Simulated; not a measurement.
# AlF₂ (doublet): correlated methods under varied settings at angle F2–Al1–F3 = 157.0°

What do other methods and options give for AlF₂ (doublet) at this geometry, and how long do they take?

Program: an electronic-structure code, Gaussian basis. Level of theory: the settings change from run to run. These are calculated values, not measurements.

32 further runs of the same task are left out: 16 for a known fault of the program, 2 for a mislabelled method, 13 that didn't finish, 1 set aside as unsound or not needed.

**1. The system**

The geometry derives from a PBE0/def2-TZVP stationary point (not a proven minimum). One angle is set to the value named; bond lengths are kept.

3 atoms, charge 0, spin multiplicity 2.

Atoms are counted from 1 here; the program's logs count them from 0.

Bond lengths: Al1–F2 1.647 Å, Al1–F3 1.647 Å. Angles: F2–Al1–F3 157.0°.

Geometry (Å):

```xyz
3
AlF2
Al    0.0000   -0.1920    0.0000
F     0.0000    0.1363   -1.6135
F     0.0000    0.1363    1.6135
```

**2. MRCISD+Q(5,6)/6-31G**

Contents of in.yaml:

```yaml
crystal:
  periodic: [false, false, false]
  atoms:
    - {symbol: Al, position_ang: [0.000000, -0.191956, 0.000000]}
    - {symbol: F, position_ang: [0.000000, 0.136308, -1.613466]}
    - {symbol: F, position_ang: [0.000000, 0.136308, 1.613466]}
basis:
  gaussian: {orbitals: 6-31G}
magnetization: {spin_polarized: false, initial_magnetization: 1}
correlation: {method: fic_mrcisd_q, electrons: outside_noble_gas, active_space: {window: {electrons: 5, orbitals: 6}, states: [{multiplicity: 2, weights: [1, 1, 1]}], root: 1}}
```

The run is started by

```console
$ dft run in.yaml --threads 1 --pin off --events-out ev --progress --plain --max-ram 2393MiB
```

Standard output, cut to the lines that bear on the results:

```text
Functional definition: HF
  name "HF"
  cite "Fock, Z. Phys. 61, 126 (1930) doi:10.1007/BF01340294"
  parent pbe
[...]
553 factors; integrals over basis functions are off by at most 7.8e-8 eV
[...]
mean field -11994.66844564 eV, -440.7959350990 hartree, gradient 1.8e-6 eV, S^2 0.750000; 0 other end points of the search recorded, 0 dependent functions left out
reference -11994.66844564 eV, -440.7959350990 hartree; 16, 15 occupied and 15, 16 virtual orbitals, 553 factors
state -11995.22504533 eV, -440.8163897603 hartree
state -11992.11407559 eV, -440.7020637311 hartree
state -11991.50195308 eV, -440.6795686436 hartree
contracted CI cycle   1: correlation 0.00000000 eV, 0.0000000000 hartree, residual 2.81e1 eV
contracted CI cycle   2: correlation -6.23494342 eV, -0.2291299446 hartree, residual 4.33e0 eV
contracted CI cycle   3: correlation -6.45968523 eV, -0.2373890538 hartree, residual 1.45e0 eV
contracted CI cycle   4: correlation -6.48492564 eV, -0.2383166218 hartree, residual 3.69e-1 eV
contracted CI cycle   5: correlation -6.48684411 eV, -0.2383871240 hartree, residual 1.35e-1 eV
contracted CI cycle   6: correlation -6.48707468 eV, -0.2383955973 hartree, residual 4.34e-2 eV
contracted CI cycle   7: correlation -6.48709818 eV, -0.2383964611 hartree, residual 1.54e-2 eV
contracted CI cycle   8: correlation -6.48710086 eV, -0.2383965594 hartree, residual 4.71e-3 eV
[...]
contracted CI cycle   6: correlation -6.48266785 eV, -0.2382336495 hartree, residual 4.06e-2 eV
contracted CI cycle   7: correlation -6.48269087 eV, -0.2382344955 hartree, residual 1.54e-2 eV
contracted CI cycle   8: correlation -6.48269378 eV, -0.2382346021 hartree, residual 5.17e-3 eV
contracted CI cycle   9: correlation -6.48269418 eV, -0.2382346169 hartree, residual 1.97e-3 eV
contracted CI cycle  10: correlation -6.48269423 eV, -0.2382346189 hartree, residual 6.76e-4 eV
state -11992.11407559 eV, -440.7020637311 hartree; corrected -11999.02617726 eV, -440.9560787821 hartree
contracted CI cycle   1: correlation 0.00000000 eV, 0.0000000000 hartree, residual 2.80e1 eV
contracted CI cycle   2: correlation -6.18976280 eV, -0.2274695874 hartree, residual 4.20e0 eV
contracted CI cycle   3: correlation -6.40595554 eV, -0.2354145241 hartree, residual 1.42e0 eV
contracted CI cycle   4: correlation -6.43087051 eV, -0.2363301322 hartree, residual 3.80e-1 eV
contracted CI cycle   5: correlation -6.43323916 eV, -0.2364171783 hartree, residual 1.59e-1 eV
contracted CI cycle   6: correlation -6.43358016 eV, -0.2364297099 hartree, residual 5.57e-2 eV
contracted CI cycle   7: correlation -6.43362301 eV, -0.2364312848 hartree, residual 2.08e-2 eV
contracted CI cycle   8: correlation -6.43362855 eV, -0.2364314885 hartree, residual 7.83e-3 eV
contracted CI cycle   9: correlation -6.43362954 eV, -0.2364315246 hartree, residual 3.31e-3 eV
contracted CI cycle  10: correlation -6.43362968 eV, -0.2364315299 hartree, residual 1.14e-3 eV
state -11991.50195308 eV, -440.6795686436 hartree; corrected -11998.37851931 eV, -440.9322777916 hartree
Total energy: -11999.02617726 eV, -440.9560787821 hartree
```

Run time: 9.5 s. Hardware: 1 thread of Arm Neoverse N1, shared host.

From the report: 152 determinants; active occupations (of the averaged states) 1.99, 1.98, 0.35, 0.34, 0.33, 0.01.

**3. MP2 on UHF/6-31G**

Contents of in.yaml:

```yaml
crystal:
  periodic: [false, false, false]
  atoms:
    - {symbol: Al, position_ang: [0.000000, -0.191956, 0.000000]}
    - {symbol: F, position_ang: [0.000000, 0.136308, -1.613466]}
    - {symbol: F, position_ang: [0.000000, 0.136308, 1.613466]}
basis:
  gaussian: {orbitals: 6-31G}
magnetization: {spin_polarized: true, initial_magnetization: 1}
correlation: {method: mp2, electrons: valence}
output: {forces: true}
```

Same command.

Standard output, cut to the lines that bear on the results:

```text
Functional definition: HF
  name "HF"
  cite "Fock, Z. Phys. 61, 126 (1930) doi:10.1007/BF01340294"
  parent pbe
[...]
296 factors; integrals over basis functions are off by at most 2.0e-4 eV
[...]
mean field -11994.69724195 eV, -440.7969933437 hartree, gradient 2.4e-6 eV, S^2 0.753487; 0 other end points of the search recorded, 0 dependent functions left out
7 core orbitals not correlated: weight in the atoms' cores, before any rotation towards them, 1.000 or more for the frozen orbitals, at most 0.000 for the correlated occupied ones
reference -11994.69724195 eV, -440.7969933437 hartree; 9, 8 occupied and 15, 16 virtual orbitals, 296 factors
second order -7.49737175 eV of doubles, -0.00000000 eV of singles
[...]
Total energy: -12002.19461370 eV, -441.0725166736 hartree
Atom 0 at     0.000000    -0.191956     0.000000 Å, force    -0.000000    -2.674520    -0.000000 eV/Å
Atom 1 at     0.000000     0.136308    -1.613466 Å, force     0.000000     1.337260    -1.921847 eV/Å
Atom 2 at     0.000000     0.136308     1.613466 Å, force    -0.000000     1.337260     1.921847 eV/Å
Dipole moment:     0.000000     0.064883    -0.000000 e Å
```

It took 0.63 s on 1 thread of Arm Neoverse N1, shared host.

From the report: ⟨S²⟩ of the determinant 0.753 (pure doublet: 0.75).

**4. BCCD(T) on ROHF/cc-pVDZ**

Contents of in.yaml:

```yaml
crystal:
  periodic: [false, false, false]
  atoms:
    - {symbol: Al, position_ang: [0.000000, -0.191956, 0.000000]}
    - {symbol: F, position_ang: [0.000000, 0.136308, -1.613466]}
    - {symbol: F, position_ang: [0.000000, 0.136308, 1.613466]}
basis:
  gaussian: {orbitals: cc-pVDZ}
magnetization: {spin_polarized: false, initial_magnetization: 1}
correlation: {method: bccd_t, electrons: valence}
```

The command is unchanged.

Standard output, cut to the lines that bear on the results:

```text
Functional definition: HF
  name "HF"
  cite "Fock, Z. Phys. 61, 126 (1930) doi:10.1007/BF01340294"
  parent pbe
[...]
436 factors; integrals over basis functions are off by at most 6.3e-4 eV
[...]
mean field -11997.16282464 eV, -440.8876018364 hartree, gradient 1.6e-6 eV, S^2 0.750000; 1 other end points of the search recorded, 0 dependent functions left out
determinant -11997.16282464 eV, -440.8876018364 hartree, with singles and doubles -12008.80152049 eV, -441.3153160199 hartree
determinant -11993.82573463 eV, -440.7649660405 hartree, with singles and doubles -12005.55162249 eV, -441.1958844714 hartree
7 core orbitals not correlated: weight in the atoms' cores, before any rotation towards them, 1.000 or more for the frozen orbitals, at most 0.000 for the correlated occupied ones
reference -11997.16282464 eV, -440.8876018364 hartree; 9, 8 occupied and 30, 31 virtual orbitals, 436 factors
second order -11.53485936 eV of doubles, -0.01448018 eV of singles
cycle   1  -11.59431740 eV  change    4.4e-2 eV  update   1.5e-2
[...]
cycle   9  -11.59845688 eV  change    8.8e-7 eV  update   3.9e-6
perturbative correction -0.25154637 eV, -0.0092441584 hartree
Total energy: -12009.01282788 eV, -441.3230814233 hartree
```

Run time: 4.3 s. Hardware: 1 thread of Arm Neoverse N1, shared host.

From the report: correlation -11.8500 eV; largest double amplitude 0.02.

**5. All runs side by side**

Where basis and cores are those of an earlier UCCSDT(Q)/cc-pVDZ run (-12009.0494 eV), and the state is the same kind, the miss against it is given.

```csv
level,correlated,functions,energy (eV),from UCCSDT(Q) (meV),time
"MRCISD+Q(5,6)/6-31G (excited root 1 of an average)",outside noble gas,31,-11999.0262,,9.5 s
MP2 on UHF/6-31G,valence,31,-12002.1946,,0.63 s
BCCD(T) on ROHF/cc-pVDZ,valence,46,-12009.0128,36.6,4.3 s
```

**6. Results**

| quantity | value |
| --- | --- |
| runs | 3 |
| quickest | MP2 on UHF/6-31G, 0.63 s |
| slowest | MRCISD+Q(5,6)/6-31G (excited root 1 of an average), 9.5 s |

In words: Total energies in different bases, with other cores or another treatment of relativity can't be set against each other. MRCISD+Q(5,6)/6-31G (excited root 1 of an average) took 15 times as long as MP2 on UHF/6-31G; the jobs differ in more than the method.
